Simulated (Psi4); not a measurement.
# BHLYP/aug-cc-pVDZ run of C2H2F2 (SMILES C=C(F)F), part 2 of 2

Psi4 1.11. Earlier steps stand in the parts before.

### Step 3. The doublet cation: energy and gradient at UBHLYP/aug-cc-pVDZ

The input, c2h2f2.py:

```python
import psi4

psi4.set_memory('1600 MB')
psi4.set_num_threads(1)
psi4.set_output_file('psi4.out', False)

mol = psi4.geometry("""
1 2
C     -0.115900     0.471000    -0.544400
C      0.105000    -0.394600     0.420100
F     -0.454900    -0.363600     1.607600
F      0.919200    -1.422100     0.343000
H      0.394200     0.360600    -1.488400
H     -0.805600     1.284800    -0.384200
units angstrom
symmetry c1
""")

psi4.set_options({
    'basis': 'aug-cc-pVDZ',
    'reference': 'uks',
    'puream': True,
    'e_convergence': 1e-09,
    'd_convergence': 1e-08,
    'scf_type': 'pk',
    'dft_radial_points': 99,
    'dft_spherical_points': 590,
    'maxiter': 100,
})

e, wfn = psi4.gradient("bhhlyp", molecule=mol, return_wfn=True)
print('gradient / Eh bohr^-1')
print(e.np.round(6))
print(f'energy = {wfn.energy():.10f} Eh')
```

On the command line:

```sh
$ python c2h2f2.py
```

psi4.out:

```text
Psi4 1.11 release

gradient() will perform analytic gradient computation.

   => Loading Basis Set <=

    Name: AUG-CC-PVDZ
    Role: ORBITAL
    Keyword: BASIS

         ---------------------------------------------------------
                                   SCF
                              UKS Reference
                        1 Threads,   1525 MiB Core
         ---------------------------------------------------------

  ==> Geometry <==

    Molecular point group: c1
    Full point group: C1

    Geometry (in Angstrom), charge = 1, multiplicity = 2:

       Center              X                  Y                   Z               Mass
    ------------   -----------------  -----------------  -----------------  -----------------
         C           -0.245180140724     0.960754260150    -1.070538722887    12.000000000000
         C           -0.024280140724     0.095154260150    -0.106038722887    12.000000000000
         F           -0.584180140724     0.126154260150     1.081461277113    18.998403162730
         F            0.789919859276    -0.932345739850    -0.183138722887    18.998403162730
         H            0.264919859276     0.850354260150    -2.014538722887     1.007825032230
         H           -0.934880140724     1.774554260150    -0.910338722887     1.007825032230

  Running in c1 symmetry.

  Rotational constants: A =      0.37017  B =      0.35082  C =      0.18012 [cm^-1]
  Rotational constants: A =  11097.35410  B =  10517.30964  C =   5399.77446 [MHz]
  Nuclear repulsion =  118.253191627133290

  Charge       = 1
  Multiplicity = 2
  Electrons    = 31
  Nalpha       = 16
  Nbeta        = 15

  ==> Algorithm <==

  SCF Algorithm Type is PK.
  DIIS enabled.
  MOM disabled.
  Fractional occupation disabled.
  Guess Type is SAD.
  Energy threshold   = 1.00e-09
  Density threshold  = 1.00e-08
  Integral threshold = 1.00e-12

  ==> Primary Basis <==

  Basis Set: AUG-CC-PVDZ
    Blend: AUG-CC-PVDZ
    Number of shells: 46
    Number of basis functions: 110
    Number of Cartesian functions: 118
    Spherical Harmonics?: true
    Max angular momentum: 2

  ==> DFT Potential <==

   => LibXC <=

    Version 7.1.2

   => Composite Functional: BHANDHLYP <=

    BHandHLYP Hyb-GGA Exchange-Correlation Functional

    Defined through Gaussian implementation.

    Deriv               =              1
    GGA                 =           TRUE
    Meta                =          FALSE

    Exchange Hybrid     =           TRUE
    MP2 Hybrid          =          FALSE

   => Exchange Functionals <=

    0.5000         Becke 88

   => Exact (HF) Exchange <=

    0.5000               HF

   => Correlation Functionals <=

    1.0000   Lee, Yang & Parr

   => LibXC Density Thresholds  <==

    XC_HYB_GGA_XC_BHANDHLYP:  1.00E-15

   => Molecular Quadrature <=

    Radial Scheme          =       TREUTLER
    Pruning Scheme         =           NONE
    Nuclear Scheme         =       TREUTLER

    Blocking Scheme        =         OCTREE
    BS radius alpha        =              1
    Pruning alpha          =              1
    Radial Points          =             99
    Spherical Points       =            590
    Total Points           =         338724
    Total Blocks           =           2480
    Max Points             =            256
    Max Functions          =            110
    Weights Tolerance      =       1.00E-15

  ==> Integral Setup <==

  Using in-core PK algorithm.
   Calculation information:
      Number of atoms:                   6
      Number of AO shells:              46
      Number of primitives:            114
      Number of atomic orbitals:       118
      Number of basis functions:       110

      Integral cutoff                 1.00e-12
      Number of threads:                 1

  Performing in-core PK
  Using 37277130 doubles for integral storage.
  We computed 584209 shell quartets total.
  Whereas there are 584821 unique shell quartets.

  ==> DiskJK: Disk-Based J/K Matrices <==

    J tasked:                  Yes
    K tasked:                  Yes
    wK tasked:                  No
    Memory [MiB]:             1117
    Schwarz Cutoff:          1E-12

  Cached 2.7% of DFT collocation blocks in 0.028 [GiB].

  Minimum eigenvalue in the overlap matrix is 8.1265913357E-05.
  Reciprocal condition number of the overlap matrix is 9.4911569225E-06.
    Using symmetric orthogonalization.

  ==> Pre-Iterations <==

  SCF Guess: Superposition of Atomic Densities via on-the-fly atomic UHF (no occupation information).

   -------------------------
    Irrep   Nso     Nmo
   -------------------------
     A        110     110
   -------------------------
    Total     110     110
   -------------------------

  ==> Iterations <==

                        Total Energy        Delta E     RMS |[F,P]|

   @UKS iter SAD:  -276.46953217024316   -2.76470e+02   0.00000e+00
   @UKS iter   1:  -276.52687495061667   -5.73428e-02   3.52706e-03 DIIS/ADIIS
   @UKS iter   2:  -276.55720528477099   -3.03303e-02   2.85469e-03 DIIS/ADIIS
   @UKS iter   3:  -276.59560561409444   -3.84003e-02   5.01987e-04 DIIS/ADIIS
   @UKS iter   4:  -276.59662831894275   -1.02270e-03   1.89933e-04 DIIS/ADIIS
   @UKS iter   5:  -276.59687261180375   -2.44293e-04   4.50029e-05 DIIS
   @UKS iter   6:  -276.59689410547048   -2.14937e-05   1.68110e-05 DIIS
   @UKS iter   7:  -276.59689927943822   -5.17397e-06   5.76988e-06 DIIS
   @UKS iter   8:  -276.59689993519027   -6.55752e-07   1.50878e-06 DIIS
   @UKS iter   9:  -276.59689997805106   -4.28608e-08   3.41518e-07 DIIS
   @UKS iter  10:  -276.59689998001232   -1.96127e-09   8.91636e-08 DIIS
   @UKS iter  11:  -276.59689998013948   -1.27159e-10   3.07778e-08 DIIS
   @UKS iter  12:  -276.59689998014909   -9.60654e-12   2.08062e-08 DIIS
   @UKS iter  13:  -276.59689998015131   -2.21689e-12   5.87385e-09 DIIS
  Energy and wave function converged.

  ==> Post-Iterations <==

   Electrons on quadrature grid:
      Nalpha   =   16.0000000049 ; deviation = 4.934e-09
      Nbeta    =   14.9999999961 ; deviation = -3.886e-09
      Ntotal   =   31.0000000010 ; deviation = 1.048e-09

   @Spin Contamination Metric:   2.934355729E-03
   @S^2 Expected:                7.500000000E-01
   @S^2 Observed:                7.529343557E-01
   @S   Expected:                5.000000000E-01
   @S   Observed:                5.000000000E-01

    Orbital Energies [Eh]
    ---------------------

    Alpha Occupied:

       1A    -25.672652     2A    -25.672645     3A    -11.136748
       4A    -10.966667     5A     -1.761620     6A     -1.694443
       7A     -1.265398     8A     -1.043957     9A     -0.974130
      10A     -0.929886    11A     -0.926664    12A     -0.838861
      13A     -0.828761    14A     -0.827477    15A     -0.796602
      16A     -0.680687

    Alpha Virtual:

      17A     -0.263721    18A     -0.168132    19A     -0.130475
      20A     -0.119459    21A     -0.103551    22A     -0.098643
      23A     -0.077688    24A     -0.061162    25A     -0.044484
      26A     -0.032148    27A     -0.023283    28A     -0.010291
      29A     -0.000253    30A      0.004137    31A      0.035127
      32A      0.064835    33A      0.066007    34A      0.089432
      35A      0.100329    36A      0.111372    37A      0.127523
      38A      0.131361    39A      0.184917    40A      0.190034
      41A      0.199558    42A      0.209858    43A      0.233345
      44A      0.234390    45A      0.244118    46A      0.267572
      47A      0.283763    48A      0.303226    49A      0.311143
      50A      0.342029    51A      0.355978    52A      0.403770
      53A      0.404021    54A      0.427290    55A      0.483273
      56A      0.498256    57A      0.606527    58A      0.629390
      59A      0.650510    60A      0.684451    61A      0.728725
      62A      0.813080    63A      0.953053    64A      0.967513
      65A      0.993652    66A      1.058099    67A      1.062740
      68A      1.073671    69A      1.116242    70A      1.138319
      71A      1.139988    72A      1.146603    73A      1.164670
      74A      1.245658    75A      1.274139    76A      1.315191
      77A      1.358657    78A      1.393768    79A      1.409820
      80A      1.481645    81A      1.545838    82A      1.559169
      83A      1.576741    84A      1.611900    85A      1.613070
      86A      1.655483    87A      1.718328    88A      1.772378
      89A      1.879879    90A      1.892859    91A      2.015357
      92A      2.040743    93A      2.105926    94A      2.210374
      95A      2.225647    96A      2.451618    97A      2.739146
      98A      2.779614    99A      2.959479   100A      3.380332
     101A      4.336581   102A      4.353471   103A      4.377616
     104A      4.402604   105A      4.403626   106A      4.419390
     107A      4.436004   108A      4.469817   109A      4.563287
     110A      4.653241

    Beta Occupied:

       1A    -25.668961     2A    -25.668951     3A    -11.132181
       4A    -10.956125     5A     -1.753067     6A     -1.685702
       7A     -1.221153     8A     -1.034976     9A     -0.969425
      10A     -0.916318    11A     -0.892853    12A     -0.823913
      13A     -0.820608    14A     -0.805809    15A     -0.791804

    Beta Virtual:

      16A     -0.436301    17A     -0.197435    18A     -0.164885
      19A     -0.127363    20A     -0.116994    21A     -0.102915
      22A     -0.090400    23A     -0.075023    24A     -0.057749
      25A     -0.038315    26A     -0.024968    27A     -0.022249
      28A     -0.006415    29A      0.000237    30A      0.007839
      31A      0.036212    32A      0.066901    33A      0.067720
      34A      0.091818    35A      0.105036    36A      0.114115
      37A      0.128699    38A      0.131208    39A      0.186871
      40A      0.200262    41A      0.200751    42A      0.210043
      43A      0.233941    44A      0.241090    45A      0.250373
      46A      0.273112    47A      0.295195    48A      0.307506
      49A      0.310230    50A      0.343543    51A      0.363292
      52A      0.406292    53A      0.422268    54A      0.430362
      55A      0.484296    56A      0.503003    57A      0.625450
      58A      0.631447    59A      0.650455    60A      0.683948
      61A      0.734122    62A      0.814640    63A      0.955999
      64A      0.994830    65A      0.998339    66A      1.060499
      67A      1.068948    68A      1.074014    69A      1.117774
      70A      1.144271    71A      1.153079    72A      1.162868
      73A      1.172626    74A      1.253695    75A      1.275818
      76A      1.315447    77A      1.362484    78A      1.407001
      79A      1.420118    80A      1.485213    81A      1.556624
      82A      1.560204    83A      1.587421    84A      1.622626
      85A      1.628779    86A      1.662886    87A      1.718710
      88A      1.773575    89A      1.897727    90A      1.898070
      91A      2.029136    92A      2.043191    93A      2.114085
      94A      2.212995    95A      2.227664    96A      2.457781
      97A      2.745857    98A      2.783490    99A      2.961582
     100A      3.383353   101A      4.343909   102A      4.361686
     103A      4.385657   104A      4.407496   105A      4.411656
     106A      4.420858   107A      4.443568   108A      4.474438
     109A      4.564374   110A      4.659787

    Final Occupation by Irrep:
              A
    DOCC [    15 ]
    SOCC [     1 ]
    NA   [    16 ]
    NB   [    15 ]

  @UKS Final Energy:  -276.59689998015131

   => Energetics <=

    Nuclear Repulsion Energy =            118.2531916271332904
    One-Electron Energy =                -606.5904260484958286
    Two-Electron Energy =                 228.3484844662982596
    DFT Exchange-Correlation Energy =     -16.6081500250870242
    Empirical Dispersion Energy =           0.0000000000000000
    VV10 Nonlocal Energy =                  0.0000000000000000
    Total Energy =                       -276.5968999801513064

  UHF NO Occupations:
  HONO-2 :   14  A 1.9996210
  HONO-1 :   15  A 1.9993608
  HONO-0 :   16  A 1.0000000
  LUNO+0 :   17  A 0.0006392
  LUNO+1 :   18  A 0.0003790
  LUNO+2 :   19  A 0.0001407
  LUNO+3 :   20  A 0.0001399

Computation Completed

Properties will be evaluated at   0.000000,   0.000000,   0.000000 [a0]

Properties computed using the SCF density matrix

 Multipole Moments:

 ------------------------------------------------------------------------------------
     Multipole            Electronic (a.u.)      Nuclear  (a.u.)        Total (a.u.)
 ------------------------------------------------------------------------------------

 L = 1.  Multiply by 2.5417464519 to convert [e a0] to [Debye]
 Dipole X            :          0.4994561           -0.8221528           -0.3226966
 Dipole Y            :         -1.9569045            3.2212958            1.2643913
 Dipole Z            :          2.1805400           -3.5894198           -1.4088797
 Magnitude           :                                                    1.9203543

 ------------------------------------------------------------------------------------

	total time  =         64 seconds =       1.07 minutes

         ------------------------------------------------------------
                                   SCF GRAD
         ------------------------------------------------------------

  ==> Geometry <==

    Molecular point group: c1
    Full point group: C1

    Geometry (in Angstrom), charge = 1, multiplicity = 2:

       Center              X                  Y                   Z               Mass
    ------------   -----------------  -----------------  -----------------  -----------------
         C           -0.245180140724     0.960754260150    -1.070538722887    12.000000000000
         C           -0.024280140724     0.095154260150    -0.106038722887    12.000000000000
         F           -0.584180140724     0.126154260150     1.081461277113    18.998403162730
         F            0.789919859276    -0.932345739850    -0.183138722887    18.998403162730
         H            0.264919859276     0.850354260150    -2.014538722887     1.007825032230
         H           -0.934880140724     1.774554260150    -0.910338722887     1.007825032230

  Nuclear repulsion =  118.253191627133290

  ==> Basis Set <==

  Basis Set: AUG-CC-PVDZ
    Blend: AUG-CC-PVDZ
    Number of shells: 46
    Number of basis functions: 110
    Number of Cartesian functions: 118
    Spherical Harmonics?: true
    Max angular momentum: 2

  ==> DirectJKGrad: Integral-Direct SCF Gradients <==

    Gradient:                    1
    J tasked:                  Yes
    K tasked:                  Yes
    wK tasked:                  No
    Integrals threads:           1
    Schwarz Cutoff:          1E-12

  ==> DFT Potential <==

   => LibXC <=

    Version 7.1.2

   => Composite Functional: BHANDHLYP <=

    BHandHLYP Hyb-GGA Exchange-Correlation Functional

    Defined through Gaussian implementation.

    Deriv               =              1
    GGA                 =           TRUE
    Meta                =          FALSE

    Exchange Hybrid     =           TRUE
    MP2 Hybrid          =          FALSE

   => Exchange Functionals <=

    0.5000         Becke 88

   => Exact (HF) Exchange <=

    0.5000               HF

   => Correlation Functionals <=

    1.0000   Lee, Yang & Parr

   => LibXC Density Thresholds  <==

    XC_HYB_GGA_XC_BHANDHLYP:  1.00E-15

   => Molecular Quadrature <=

    Radial Scheme          =       TREUTLER
    Pruning Scheme         =           NONE
    Nuclear Scheme         =       TREUTLER

    Blocking Scheme        =         OCTREE
    BS radius alpha        =              1
    Pruning alpha          =              1
    Radial Points          =             99
    Spherical Points       =            590
    Total Points           =         338724
    Total Blocks           =           2480
    Max Points             =            256
    Max Functions          =            110
    Weights Tolerance      =       1.00E-15

  -Total Gradient:
     Atom            X                  Y                   Z
    ------   -----------------  -----------------  -----------------
       1        0.014682826018    -0.057466105564     0.064011331930
       2       -0.029355341450     0.115023773870    -0.128171933577
       3       -0.018675907920    -0.007314446279     0.053630210598
       4        0.032465968724    -0.046714246914     0.006570148946
       5       -0.002379595689     0.000405518278     0.004581235055
       6        0.003261063162    -0.003930504309    -0.000625506475

	total time  =         24 seconds =       0.40 minutes
```

The script printed:

```text
gradient / Eh bohr^-1
[[ 0.014683 -0.057466  0.064011]
 [-0.029355  0.115024 -0.128172]
 [-0.018676 -0.007314  0.05363 ]
 [ 0.032466 -0.046714  0.00657 ]
 [-0.00238   0.000406  0.004581]
 [ 0.003261 -0.003931 -0.000626]]
energy = -276.5968999802 Eh
```

Run time: 91 s. Hardware: 1 thread of Intel Xeon Platinum 8259CL at 2.50GHz (Skylake/Cascade Lake), shared host; peak memory 0.55 GiB.

### Step 4. What came out

This closing draws on all 2 parts.

Level: BHLYP/aug-cc-pVDZ.

| quantity | value |
| --- | --- |
| singlet C2H2F2: total energy | -276.97912 Eh |
| singlet C2H2F2: dipole moment | 1.41 D |
| singlet C2H2F2: HOMO energy | -8.99 eV |
| singlet C2H2F2: LUMO energy | 0.26 eV |
| singlet C2H2F2: HOMO–LUMO gap | 9.24 eV |
| doublet cation: total energy | -276.59690 Eh |
| doublet cation: HOMO energy (highest over α and β) | -18.52 eV |
| doublet cation: LUMO energy (lowest over α and β) | -11.87 eV |
| doublet cation: ⟨S²⟩ | 0.753 |
| doublet cation: largest force on an atom | 8.983 eV/Å |
| vertical ionisation energy (to the doublet cation) | 10.401 eV |

In words: Removing an electron at fixed nuclei costs 10.40 eV (1004 kJ/mol). −ε(HOMO) before ionisation, 8.99 eV, is 1.42 eV below this ionisation energy. At BHLYP/aug-cc-pVDZ: The measured dipole moment is 1.38 D (NIST CCCBDB); the computed value is 0.03 D (1.9 %) too high.
